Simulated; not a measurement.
We consider 1T (CdI2-type) SnS2, described by r²SCAN+rVV10 (plane waves, PAW).

Run with plane-wave cutoff 560 eV, 12×12×6 k mesh (along the axes of the cell as run), Fermi–Dirac smearing 0.01 eV, scalar-relativistic PAW data made under PBE.

Cell (relaxed at this level):

```
SnS2
1.0
    1.83036    -3.17027     0.00000
    1.83036     3.17027     0.00000
    0.00000     0.00000     5.96586
Sn S
1 2
Direct
  0.00000   0.00000   0.00000
  0.33333   0.66667   0.24550
  0.66667   0.33333   0.75450
```

Question: Estimate the direct gap at Γ, bulk modulus B0, band gap, pressure derivative B′ of the bulk modulus and smallest direct gap on the k points sampled that the calculation returns.

Answer: 
- direct gap at Γ: 2.37 eV
- bulk modulus B0: 24.7 GPa
- band gap: 1.76 eV
- pressure derivative B′ of the bulk modulus: 12.2
- smallest direct gap on the k points sampled: 2.23 eV

Measured, for comparison: band gap 2.18 eV (temperature not stated, no zero-point or thermal correction, indirect; as tabulated in Gonzalez and Oleynik (2016), arXiv:1609.04381).

Note: the bulk modulus comes from volumes at which shape and atoms were relaxed.

Spin–orbit coupling is not included.

Cost on a shared machine: around 9 core-minutes (rough).

The program is a code for electronic structure.
